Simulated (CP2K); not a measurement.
**C3H6 (propene): PM6**

What is the vertical ionisation energy of C3H6 (propene) at PM6? 

The calculation is run with CP2K 2026.2.

2 further runs of the same task are left out: 2 set aside as unsound or not needed.

**Measured values to compare with.**

NIST CCCBDB quotes, for the gas: dipole moment 0.36 D.

The runs below are set against these values where they give the same quantity.

## (1) Starting point

C3H6: 9 atoms, total charge 0, spin state singlet. SMILES: `C=CC`. The shape is that of a PBE0-D4/def2-TZVP optimisation.

Bond lengths: C1–C2 1.325 Å, C2–C3 1.490 Å, C1–H4 1.086 Å, C1–H5 1.084 Å, C2–H6 1.088 Å, C3–H7 1.095 Å, C3–H8 1.095 Å, C3–H9 1.092 Å. Some angles: C1–C2–C3 125.1°, C1–C2–H6 118.7°, C3–C2–H6 116.2°, C2–C1–H4 121.4°, C2–C1–H5 121.6°, C2–C3–H7 111.0°, C2–C3–H8 111.0°, C2–C3–H9 111.5°, H4–C1–H5 117.0°, H7–C3–H8 106.6°.

## (2) The energy at PM6

File molecule.xyz:

```xyz
9

C     -1.129400     0.554100    -0.580200
C      0.157600     0.266300    -0.447400
C      0.744900    -0.543600     0.656400
H     -1.864800     0.202700     0.137400
H     -1.495500     1.149800    -1.408200
H      0.857000     0.641500    -1.192300
H      1.261600    -1.425300     0.264300
H      1.490400     0.033400     1.212800
H     -0.021900    -0.879100     1.357300
```

File mol.inp:

```
&force_eval
  method Quickstep
  &dft
    &qs
      method PM6
      eps_default 1.0E-10
      &se
        &coulomb
          cutoff [angstrom] 50
          rc_range [angstrom] 0
        &end coulomb
        &exchange
          cutoff [angstrom] 50
          rc_range [angstrom] 0
        &end exchange
      &end se
    &end qs
    &poisson
      periodic NONE
      poisson_solver ANALYTIC
    &end poisson
    &scf
      scf_guess ATOMIC
      eps_scf 1.0E-06
      max_scf 100
      &diagonalization
        algorithm STANDARD
      &end diagonalization
      &mixing
        method DIRECT_P_MIXING
        alpha 0.4
      &end mixing
    &end scf
    &print
      &moments
        periodic F
        reference COM
        max_moment 1
      &end moments
      &mo ON
        energies T
        occupation_numbers T
        ndigits 6
        &each
          qs_scf 0
        &end each
        add_last NUMERIC
      &end mo
      &hirshfeld OFF
      &end hirshfeld
    &end print
  &end dft
  &subsys
    # vacuum box
    &cell
      abc 19.4 18.6 18.8
      periodic NONE
    &end cell
    &topology
      coord_file_name molecule.xyz
      coord_file_format XYZ
      &center_coordinates
      &end center_coordinates
    &end topology
  &end subsys
&end force_eval

&global
  project_name mol
  run_type ENERGY
  print_level MEDIUM
&end global
```

On the command line:

```sh
$ OMP_NUM_THREADS=1 cp2k.psmp -i mol.inp > mol.out 2>&1
```

Log:

```text
CP2K| version string:                                       CP2K version 2026.2
[...]
 GLOBAL| Method name                                                        CP2K
[...]
 GLOBAL| Run type                                                         ENERGY
[...]
                             - Atoms:                                          9
[...]
                             - Spherical basis functions:                     18
[...]
 Number of electrons:                                                         18
[...]
     1 P_Mix/Diag. 0.40E+00    0.0     0.68617505       -10.9122573839 -1.09E+01
[...]
    15 DIIS/Diag.  0.78E-07    0.0     0.00000025       -16.4858841077 -6.20E-12
  *** SCF run converged in    15 steps ***
  Core-core repulsion energy [eV]:                            956.40956035144018
  Core Hamiltonian energy [eV]:                              -710.96194996637564
  Two-electron integral energy [eV]:                        -1388.10266210964892
  Electronic energy [eV]:                                   -1405.01328102120010
  Total energy [eV]:                                         -448.60372066975998
  Atomic reference energy [eV]:                               448.87409983944946
  Heat of formation [kcal/mol]:                                 6.23509226937755
[...]
 SE_DIPOLE| Moment [Debye]         -0.52422001       0.24827319      -0.25597771
 SE_DIPOLE| Derivative [a.u.]       0.00000000       0.00000000       0.00000000
 ENERGY| Total FORCE_EVAL ( QS ) energy [hartree]            -16.485884107715957
[...]
```

Run time: 0.24 s. Hardware: 1 thread of Arm Neoverse V1, shared host.

## (3) The doublet cation, same level

molecule.xyz is that of step 2.

File job.inp:

```
&GLOBAL
   PROJECT_NAME job
   RUN_TYPE ENERGY
   PRINT_LEVEL MEDIUM
&END GLOBAL
&FORCE_EVAL
   METHOD QS
   &DFT
      CHARGE 1
      MULTIPLICITY 2
      UKS T
      &QS
         METHOD PM6
         EPS_DEFAULT 1.0E-10
         &SE
            &COULOMB
               CUTOFF [angstrom] 50
               RC_RANGE [angstrom] 0
            &END COULOMB
            &EXCHANGE
               CUTOFF [angstrom] 50
               RC_RANGE [angstrom] 0
            &END EXCHANGE
         &END SE
      &END QS
      ! isolated system
      &POISSON
         PERIODIC NONE
         POISSON_SOLVER ANALYTIC
      &END POISSON
      ! self-consistent field
      &SCF
         SCF_GUESS ATOMIC
         EPS_SCF 1.0E-06
         MAX_SCF 100
         &DIAGONALIZATION
            ALGORITHM STANDARD
         &END DIAGONALIZATION
         &MIXING
            METHOD DIRECT_P_MIXING
            ALPHA 0.4
         &END MIXING
      &END SCF
      ! extra output
      &PRINT
         &MOMENTS
            PERIODIC F
            REFERENCE COM
            MAX_MOMENT 1
         &END MOMENTS
         &MO ON
            ENERGIES T
            OCCUPATION_NUMBERS T
            NDIGITS 6
            &EACH
               QS_SCF 0
            &END EACH
            ADD_LAST NUMERIC
         &END MO
         &HIRSHFELD OFF
         &END HIRSHFELD
      &END PRINT
   &END DFT
   ! atoms, cell and kinds
   &SUBSYS
      &CELL
         ABC [angstrom] 19.4 18.6 18.8
         PERIODIC NONE
      &END CELL
      &TOPOLOGY
         COORD_FILE_NAME molecule.xyz
         COORD_FILE_FORMAT XYZ
         &CENTER_COORDINATES
         &END CENTER_COORDINATES
      &END TOPOLOGY
   &END SUBSYS
&END FORCE_EVAL
```

On the command line:

```sh
$ OMP_NUM_THREADS=1 cp2k.psmp job.inp > job.out
```

Log:

```text
CP2K| version string:                                       CP2K version 2026.2
[...]
 GLOBAL| Method name                                                        CP2K
[...]
 GLOBAL| Run type                                                         ENERGY
[...]
                             - Atoms:                                          9
[...]
                             - Spherical basis functions:                     18
[...]
 Number of electrons:                                                          9
[...]
     1 P_Mix/Diag. 0.40E+00    0.0     0.34208803       -10.5471614357 -1.05E+01
[...]
    17 DIIS/Diag.  0.25E-06    0.0     0.00000057       -16.1268518045 -8.68E-12
  *** SCF run converged in    17 steps ***
  Core-core repulsion energy [eV]:                            956.40956035144018
  Core Hamiltonian energy [eV]:                              -682.59274616476864
  Two-electron integral energy [eV]:                        -1425.30153807394822
  Electronic energy [eV]:                                   -1395.24351520174287
  Total energy [eV]:                                         -438.83395485030258
  Atomic reference energy [eV]:                               448.87409983944946
  Heat of formation [kcal/mol]:                               231.53126210560129
[...]
 SE_DIPOLE| Moment [Debye]          0.51038118      -0.59049850       0.78478025
 SE_DIPOLE| Derivative [a.u.]       0.00000000       0.00000000       0.00000000
 ENERGY| Total FORCE_EVAL ( QS ) energy [hartree]            -16.126851804509389
[...]
```

It took 0.26 s on 1 thread of Arm Neoverse V1, shared host.

## (4) What came out

Level: PM6.

```
                                          quantity           value
                        singlet C3H6: total energy    -16.48588 Eh
                       singlet C3H6: dipole moment          0.63 D
                         singlet C3H6: HOMO energy       -10.07 eV
                   singlet C3H6: heat of formation    6.2 kcal/mol
                      doublet cation: total energy    -16.12685 Eh
doublet cation: HOMO energy (highest over α and β)       -17.98 eV
                 doublet cation: heat of formation  231.5 kcal/mol
vertical ionisation energy (to the doublet cation)        9.770 eV
```

**Reading.** The vertical ionisation energy comes to 9.77 eV (943 kJ/mol). Experiment gives 0.36 D for the dipole moment (NIST CCCBDB), so the computed value is 0.27 D (76 %) too high.
